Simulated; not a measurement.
# ClHNSi− (SMILES [N-]=[SiH]Cl): energies and forces away from the minimum

Aim: displace all atoms at random from the minimum and see how well density functionals give the CCSD(T) energy and forces there.

Computed with an electronic-structure code, Gaussian basis. Level: single points with forces in def2-TZVPPD.

Levels: PBE-D4, r2SCAN-D4, PBE0-D4, wB97M-V, Hartree-Fock, MP2, CCSD, CCSD(T). Each coordinate is moved by a Gaussian draw of the width named (0.7 of it for atoms other than hydrogen): 0.06, 0.04, 0.09, 0.06 Å.

Cores are frozen in the correlated methods.

31 further runs of the same task are left out: 31 set aside as unsound or not needed.

## Step 1: Starting geometry

The minimum, relaxed at PBE0-D4: SMILES `[N-]=[SiH]Cl`, 4 atoms, charge -1, spin multiplicity 1.

Atoms are counted from 1 here; the program's logs count them from 0.

Bond lengths: N1–Si2 1.577 Å, Si2–Cl3 2.175 Å, Si2–H4 1.502 Å. Angles: N1–Si2–Cl3 130.6°, N1–Si2–H4 133.0°, Cl3–Si2–H4 96.4°.

Geometry (Å):

| atom | x (Å) | y (Å) | z (Å) |
| --- | --- | --- | --- |
| N1 | 0.2094 | 1.2769 | -1.2485 |
| Si2 | -0.0763 | 0.2129 | -0.1202 |
| Cl3 | 1.0485 | -1.5480 | 0.4833 |
| H4 | -1.1817 | 0.0582 | 0.8853 |

Energies of the minimum (eV), from earlier single points: PBE-D4 -21897.71828, r2SCAN-D4 -21905.96119, PBE0-D4 -21899.04233, B3LYP-D4 -21909.44372, wB97M-V -21906.60742, CCSD(T) -21880.08454.

## Step 2: Structure 1, width 0.06 Å

Contents of pbe-tzvppd/in.yaml:

```yaml
crystal:
  periodic: [false, false, false]
  atoms:
    - {symbol: N, position_ang: [0.220759, 1.284992, -1.272596]}
    - {symbol: Si, position_ang: [-0.076561, 0.195009, -0.140707]}
    - {symbol: Cl, position_ang: [1.006305, -1.588512, 0.520220]}
    - {symbol: H, position_ang: [-1.263818, 0.088543, 0.835428]}
basis:
  gaussian: {orbitals: "def2-TZVPPD.json"}
total_charge: -1
hamiltonian: {xc: pbe, dispersion: d4}
output: {forces: true}
```

r2scan-tzvppd/in.yaml, as changes to pbe-tzvppd/in.yaml:

```diff
-hamiltonian: {xc: pbe, dispersion: d4}
+hamiltonian: {xc: r2scan, dispersion: d4}
```

pbe0-tzvppd/in.yaml:

```diff
-hamiltonian: {xc: pbe, dispersion: d4}
-output: {forces: true}
+hamiltonian: {xc: pbe0, dispersion: d4}
+output: {forces: true, orbitals: {seedname: orbitals}}
```

wb97mv-tzvppd/in.yaml:

```diff
-hamiltonian: {xc: pbe, dispersion: d4}
+hamiltonian: {xc: {name: wB97M-V}}
```

ccsdt-tzvppd/in.yaml:

```diff
-hamiltonian: {xc: pbe, dispersion: d4}
+correlation: {method: ccsd_t}
```

The basis file named in the input lies beside it (Basis Set Exchange, JSON).

Each run has its own folder and the same command.

The run is started by

```sh
dft run in.yaml --threads 2 --pin off --events-out ev --progress --plain --max-ram 4352MiB
```

Output in pbe-tzvppd:

```text
Functional definition: PBE
  name "PBE"
  cite "Perdew, Burke & Ernzerhof, Phys. Rev. Lett. 77, 3865 (1996) doi:10.1103/PhysRevLett.77.3865"
  parent pbe
  parameter kappa = 0.804
  parameter beta = 0.06672455060314922
  exchange = pbe_x(kappa = kappa, mu = beta*pi^2/3)
  correlation = pbe_c(beta = beta)
867 factors; their error is unknown
mean field evaluation 1: about -21885.6695 eV, gradient 6.9e1 eV
mean field evaluation 2: about -21710.1006 eV, gradient 1.7e2 eV
mean field evaluation 4: about -21896.8893 eV, gradient 1.6e1 eV
mean field evaluation 8: about -21897.6322 eV, gradient 1.5e-1 eV
mean field evaluation 16: about -21897.6164 eV, gradient 2.9e-4 eV
mean field -21897.61636607 eV, -804.7225587156 hartree, gradient 3.1e-5 eV, S^2 0.000000; 0 other end points of the search recorded, 0 dependent functions left out
the calculation of the forces begins
reference -21897.61640978 eV, -804.7225603217 hartree; 20, 20 occupied and 133, 133 virtual orbitals, 867 factors
Total energy: -21897.72399943 eV, -804.7265141685 hartree
Atom 0 at     0.220759     1.284992    -1.272596 Å, force     0.053245    -0.126764     0.071077 eV/Å
Atom 1 at    -0.076561     0.195009    -0.140707 Å, force    -0.402861     0.298683     0.041162 eV/Å
Atom 2 at     1.006305    -1.588512     0.520220 Å, force     0.059074    -0.107782     0.047573 eV/Å
Atom 3 at    -1.263818     0.088543     0.835428 Å, force     0.290542    -0.064137    -0.159812 eV/Å
Dipole moment:    -0.004911    -0.821457     0.686084 e Å
```

r2scan-tzvppd printed, shortened:

```text
Functional definition: r2SCAN
  name "r2SCAN"
  cite "Furness, Kaplan, Ning, Perdew & Sun, J. Phys. Chem. Lett. 11, 8208 (2020) doi:10.1021/acs.jpclett.0c02405"
  cite "Furness, Kaplan, Ning, Perdew & Sun, J. Phys. Chem. Lett. 11, 9248 (2020) doi:10.1021/acs.jpclett.0c03077"
  parent r2scan
[...]
867 factors; their error is unknown
[...]
mean field -21905.91913933 eV, -805.0276800051 hartree, gradient 2.1e-5 eV, S^2 0.000000; 0 other end points of the search recorded, 0 dependent functions left out
[...]
reference -21905.91915510 eV, -805.0276805847 hartree; 20, 20 occupied and 133, 133 virtual orbitals, 867 factors
Total energy: -21905.94300834 eV, -805.0285571751 hartree
Atom 0 at     0.220759     1.284992    -1.272596 Å, force    -0.040429    -0.528571     0.476487 eV/Å
Atom 1 at    -0.076561     0.195009    -0.140707 Å, force    -0.370204     0.535835    -0.182999 eV/Å
Atom 2 at     1.006305    -1.588512     0.520220 Å, force    -0.032731     0.050939    -0.014626 eV/Å
Atom 3 at    -1.263818     0.088543     0.835428 Å, force     0.443364    -0.058202    -0.278862 eV/Å
Dipole moment:    -0.005515    -0.863091     0.721079 e Å
```

Log of pbe0-tzvppd, shortened:

```text
Functional definition: PBE0
  name "PBE0"
  cite "Adamo & Barone, J. Chem. Phys. 110, 6158 (1999) doi:10.1063/1.478522"
[... 2 set-up lines as earlier in the session ...]
[...]
894 factors; their error is unknown
[...]
mean field -21898.92175523 eV, -804.7705308825 hartree, gradient 1.8e-5 eV, S^2 0.000000; 0 other end points of the search recorded, 0 dependent functions left out
[...]
reference -21898.92178974 eV, -804.7705321505 hartree; 20, 20 occupied and 133, 133 virtual orbitals, 894 factors
Total energy: -21899.01233575 eV, -804.7738596551 hartree
Atom 0 at     0.220759     1.284992    -1.272596 Å, force    -0.100516    -0.762776     0.716653 eV/Å
Atom 1 at    -0.076561     0.195009    -0.140707 Å, force    -0.292033     0.652484    -0.339490 eV/Å
Atom 2 at     1.006305    -1.588512     0.520220 Å, force    -0.097710     0.163094    -0.058635 eV/Å
Atom 3 at    -1.263818     0.088543     0.835428 Å, force     0.490259    -0.052802    -0.318527 eV/Å
Dipole moment:    -0.018122    -0.878305     0.743291 e Å
```

Log of wb97mv-tzvppd, shortened:

```text
Functional definition: wB97M-V
  name "wB97M-V"
  cite "Mardirossian & Head-Gordon, J. Chem. Phys. 144, 214110 (2016) doi:10.1063/1.4952647"
  cite "Becke, J. Chem. Phys. 107, 8554 (1997) doi:10.1063/1.475007"
  cite "Vydrov & Van Voorhis, J. Chem. Phys. 133, 244103 (2010) doi:10.1063/1.3521275"
  # Of w^i u^j: cxij and so on, Table III.
[...]
  gx(w, u) = 1 - cx + cx01*u + cx10*w
  gss(w, u) = css00 + css04*u^4 + css10*w + css20*w^2 + css43*w^4*u^3
  gos(w, u) = cos00 + cos10*w + (cos20 + cos21*u)*w^2 + (cos60 + cos61*u)*w^6
[...]
      + integral(e_c_pw_mod_opposite_spin*gos(b97_w_opposite, b97_u_opposite)) + vv10(b, c)
875 factors; their error is unknown
191 factors; integrals over basis functions are off by at most 5.0e-5 eV
[...]
mean field -21906.56364787 eV, -805.0513652570 hartree, gradient 6.1e-5 eV, S^2 0.000000; 0 other end points of the search recorded, 0 dependent functions left out
[...]
reference -21906.56370374 eV, -805.0513673104 hartree; 20, 20 occupied and 133, 133 virtual orbitals, 875 factors
Total energy: -21906.56370374 eV, -805.0513673104 hartree
Atom 0 at     0.220759     1.284992    -1.272596 Å, force    -0.156372    -0.971805     0.932745 eV/Å
Atom 1 at    -0.076561     0.195009    -0.140707 Å, force    -0.374717     0.850754    -0.442921 eV/Å
Atom 2 at     1.006305    -1.588512     0.520220 Å, force    -0.097493     0.162623    -0.058468 eV/Å
Atom 3 at    -1.263818     0.088543     0.835428 Å, force     0.628583    -0.041572    -0.431355 eV/Å
Dipole moment:    -0.024061    -0.914809     0.778174 e Å
```

ccsdt-tzvppd printed, shortened:

```text
Functional definition: HF
  name "HF"
  cite "Fock, Z. Phys. 61, 126 (1930) doi:10.1007/BF01340294"
[... 1 set-up line as earlier in the session ...]
[...]
905 factors; integrals over basis functions are off by at most 7.4e-4 eV
[...]
mean field -21863.86652757 eV, -803.4822750273 hartree, gradient 1.4e-6 eV, S^2 0.000000; 0 other end points of the search recorded, 0 dependent functions left out; unrestricted orbitals would lower it
[...]
11 core orbitals not correlated: weight in the atoms' cores, before any rotation towards them, 1.000 or more for the frozen orbitals, at most 0.000 for the correlated occupied ones
reference -21863.86652757 eV, -803.4822750273 hartree; 9, 9 occupied and 133, 133 virtual orbitals, 905 factors
second order -14.92846119 eV of doubles, -0.00000000 eV of singles
cycle   1  -14.59762764 eV  change    3.3e-1 eV  update   1.5e-1
[...]
cycle  16  -15.29991313 eV  change    2.7e-6 eV  update   1.7e-6
perturbative correction -0.90997148 eV, -0.0334408352 hartree
[...]
working
Total energy: -21880.07641218 eV, -804.0779772992 hartree
Atom 0 at     0.220759     1.284992    -1.272596 Å, force     0.063508    -0.084756     0.027442 eV/Å
Atom 1 at    -0.076561     0.195009    -0.140707 Å, force    -0.550327     0.091915     0.324571 eV/Å
Atom 2 at     1.006305    -1.588512     0.520220 Å, force    -0.051324     0.052933    -0.002905 eV/Å
Atom 3 at    -1.263818     0.088543     0.835428 Å, force     0.538143    -0.060093    -0.349109 eV/Å
Dipole moment:    -0.016183    -0.842500     0.711747 e Å
```

They took 3 s (pbe-tzvppd), 6 s (r2scan-tzvppd), 4.2 s (pbe0-tzvppd), 12 s (wb97mv-tzvppd), 2.4 min (ccsdt-tzvppd) on 2 threads of Arm Neoverse N1, shared host; peak memory 1.6 GiB.

| method | RMS force component (eV/Å) | RMS error against CCSD(T) (eV/Å) | angle to CCSD(T) forces (°) |
| --- | --- | --- | --- |
| PBE-D4 | 0.185 | 0.154 | 34.5 |
| r2SCAN-D4 | 0.322 | 0.276 | 54.8 |
| PBE0-D4 | 0.420 | 0.388 | 64.3 |
| wB97M-V | 0.542 | 0.490 | 64.5 |
| CCSD(T) | 0.266 | reference | reference |

## Step 3: Structure 2, width 0.04 Å

Contents of pbe-tzvppd/in.yaml:

```yaml
crystal:
  periodic: [false, false, false]
  atoms:
    - {symbol: N, position_ang: [0.221283, 1.273737, -1.224963]}
    - {symbol: Si, position_ang: [-0.124464, 0.198844, -0.152894]}
    - {symbol: Cl, position_ang: [1.050040, -1.556984, 0.459057]}
    - {symbol: H, position_ang: [-1.165604, 0.092359, 0.842656]}
basis:
  gaussian: {orbitals: "def2-TZVPPD.json"}
total_charge: -1
hamiltonian: {xc: pbe, dispersion: d4}
output: {forces: true}
```

r2scan-tzvppd/in.yaml, as changes to pbe-tzvppd/in.yaml:

```diff
-hamiltonian: {xc: pbe, dispersion: d4}
+hamiltonian: {xc: r2scan, dispersion: d4}
```

pbe0-tzvppd/in.yaml:

```diff
-hamiltonian: {xc: pbe, dispersion: d4}
-output: {forces: true}
+hamiltonian: {xc: pbe0, dispersion: d4}
+output: {forces: true, orbitals: {seedname: orbitals}}
```

wb97mv-tzvppd/in.yaml:

```diff
-hamiltonian: {xc: pbe, dispersion: d4}
+hamiltonian: {xc: {name: wB97M-V}}
```

ccsdt-tzvppd/in.yaml:

```diff
-hamiltonian: {xc: pbe, dispersion: d4}
+correlation: {method: ccsd_t}
```

Each run has its own folder and the same command.

The run is started by

```sh
dft run in.yaml --threads 2 --pin off --events-out ev --progress --plain --max-ram 4352MiB
```

Output in pbe-tzvppd, shortened:

```text
[... 4 set-up lines as earlier in the session ...]
[...]
867 factors; their error is unknown
[...]
mean field -21897.53618933 eV, -804.7196122747 hartree, gradient 1.2e-5 eV, S^2 0.000000; 0 other end points of the search recorded, 0 dependent functions left out
[...]
reference -21897.53623297 eV, -804.7196138784 hartree; 20, 20 occupied and 133, 133 virtual orbitals, 867 factors
Total energy: -21897.64533684 eV, -804.7236233718 hartree
Atom 0 at     0.221283     1.273737    -1.224963 Å, force     0.328924     1.339759    -1.383607 eV/Å
Atom 1 at    -0.124464     0.198844    -0.152894 Å, force     0.590942    -1.017433     0.478410 eV/Å
Atom 2 at     1.050040    -1.556984     0.459057 Å, force    -0.012390    -0.147523     0.070935 eV/Å
Atom 3 at    -1.165604     0.092359     0.842656 Å, force    -0.907475    -0.174803     0.834262 eV/Å
Dipole moment:    -0.061750    -0.792932     0.678691 e Å
```

r2scan-tzvppd printed, shortened:

```text
[... 5 set-up lines as earlier in the session ...]
[...]
867 factors; their error is unknown
[...]
mean field -21905.88225197 eV, -805.0263244198 hartree, gradient 5.4e-5 eV, S^2 0.000000; 0 other end points of the search recorded, 0 dependent functions left out
[...]
reference -21905.88226772 eV, -805.0263249984 hartree; 20, 20 occupied and 133, 133 virtual orbitals, 867 factors
Total energy: -21905.90628102 eV, -805.0272074707 hartree
Atom 0 at     0.221283     1.273737    -1.224963 Å, force     0.206449     0.933419    -0.988586 eV/Å
Atom 1 at    -0.124464     0.198844    -0.152894 Å, force     0.677143    -0.766069     0.264287 eV/Å
Atom 2 at     1.050040    -1.556984     0.459057 Å, force    -0.110789     0.000797     0.016885 eV/Å
Atom 3 at    -1.165604     0.092359     0.842656 Å, force    -0.772802    -0.168148     0.707415 eV/Å
Dipole moment:    -0.064216    -0.833596     0.713740 e Å
```

pbe0-tzvppd printed, shortened:

```text
[... 5 set-up lines as earlier in the session ...]
[...]
894 factors; their error is unknown
[...]
mean field -21898.90214939 eV, -804.7698103813 hartree, gradient 5.6e-5 eV, S^2 0.000000; 0 other end points of the search recorded, 0 dependent functions left out
[...]
reference -21898.90218374 eV, -804.7698116436 hartree; 20, 20 occupied and 133, 133 virtual orbitals, 894 factors
Total energy: -21898.99383844 eV, -804.7731798915 hartree
Atom 0 at     0.221283     1.273737    -1.224963 Å, force     0.133232     0.697386    -0.754002 eV/Å
Atom 1 at    -0.124464     0.198844    -0.152894 Å, force     0.790847    -0.637668     0.092591 eV/Å
Atom 2 at     1.050040    -1.556984     0.459057 Å, force    -0.179269     0.105608    -0.020184 eV/Å
Atom 3 at    -1.165604     0.092359     0.842656 Å, force    -0.744811    -0.165327     0.681595 eV/Å
Dipole moment:    -0.077861    -0.846848     0.732539 e Å
```

wb97mv-tzvppd printed, shortened:

```text
[... 5 set-up lines as earlier in the session ...]
  # Of w^i u^j: cxij and so on, Table III.
[...]
  gx(w, u) = 1 - cx + cx01*u + cx10*w
  gss(w, u) = css00 + css04*u^4 + css10*w + css20*w^2 + css43*w^4*u^3
  gos(w, u) = cos00 + cos10*w + (cos20 + cos21*u)*w^2 + (cos60 + cos61*u)*w^6
[...]
      + integral(e_c_pw_mod_opposite_spin*gos(b97_w_opposite, b97_u_opposite)) + vv10(b, c)
875 factors; their error is unknown
191 factors; integrals over basis functions are off by at most 4.5e-5 eV
[...]
mean field -21906.57628989 eV, -805.0518298426 hartree, gradient 1.8e-5 eV, S^2 0.000000; 0 other end points of the search recorded, 0 dependent functions left out
[...]
reference -21906.57634546 eV, -805.0518318848 hartree; 20, 20 occupied and 133, 133 virtual orbitals, 875 factors
Total energy: -21906.57634546 eV, -805.0518318848 hartree
Atom 0 at     0.221283     1.273737    -1.224963 Å, force     0.070094     0.489484    -0.548960 eV/Å
Atom 1 at    -0.124464     0.198844    -0.152894 Å, force     0.704470    -0.433058     0.018753 eV/Å
Atom 2 at     1.050040    -1.556984     0.459057 Å, force    -0.170379     0.095164    -0.017639 eV/Å
Atom 3 at    -1.165604     0.092359     0.842656 Å, force    -0.604185    -0.151590     0.547846 eV/Å
Dipole moment:    -0.087109    -0.881636     0.765441 e Å
```

Output in ccsdt-tzvppd, shortened:

```text
[... 4 set-up lines as earlier in the session ...]
[...]
905 factors; integrals over basis functions are off by at most 7.3e-4 eV
[...]
mean field -21863.95137026 eV, -803.4853929387 hartree, gradient 1.3e-6 eV, S^2 0.000000; 0 other end points of the search recorded, 0 dependent functions left out; unrestricted orbitals would lower it
[...]
11 core orbitals not correlated: weight in the atoms' cores, before any rotation towards them, 1.000 or more for the frozen orbitals, at most 0.000 for the correlated occupied ones
reference -21863.95137026 eV, -803.4853929387 hartree; 9, 9 occupied and 133, 133 virtual orbitals, 905 factors
second order -14.77995426 eV of doubles, -0.00000000 eV of singles
cycle   1  -14.54231405 eV  change    2.4e-1 eV  update   1.4e-1
[...]
cycle  16  -15.19476777 eV  change    2.8e-6 eV  update   2.2e-6
perturbative correction -0.87699260 eV, -0.0322288835 hartree
[...]
working
Total energy: -21880.02313064 eV, -804.0760192385 hartree
Atom 0 at     0.221283     1.273737    -1.224963 Å, force     0.348082     1.379196    -1.412968 eV/Å
Atom 1 at    -0.124464     0.198844    -0.152894 Å, force     0.462499    -1.224980     0.735109 eV/Å
Atom 2 at     1.050040    -1.556984     0.459057 Å, force    -0.126368     0.014206     0.028256 eV/Å
Atom 3 at    -1.165604     0.092359     0.842656 Å, force    -0.684214    -0.168422     0.649603 eV/Å
Dipole moment:    -0.071318    -0.817728     0.711321 e Å
```

Times: 2.9 s (pbe-tzvppd), 6 s (r2scan-tzvppd), 4 s (pbe0-tzvppd), 13 s (wb97mv-tzvppd), 2.4 min (ccsdt-tzvppd) on 2 threads of Arm Neoverse N1, shared host; peak memory 1.6 GiB.

| method | RMS force component (eV/Å) | RMS error against CCSD(T) (eV/Å) | angle to CCSD(T) forces (°) |
| --- | --- | --- | --- |
| PBE-D4 | 0.764 | 0.145 | 10.8 |
| r2SCAN-D4 | 0.588 | 0.272 | 16.8 |
| PBE0-D4 | 0.517 | 0.390 | 26.7 |
| wB97M-V | 0.404 | 0.487 | 32.7 |
| CCSD(T) | 0.775 | reference | reference |

(Continued in part 2 of 2.)
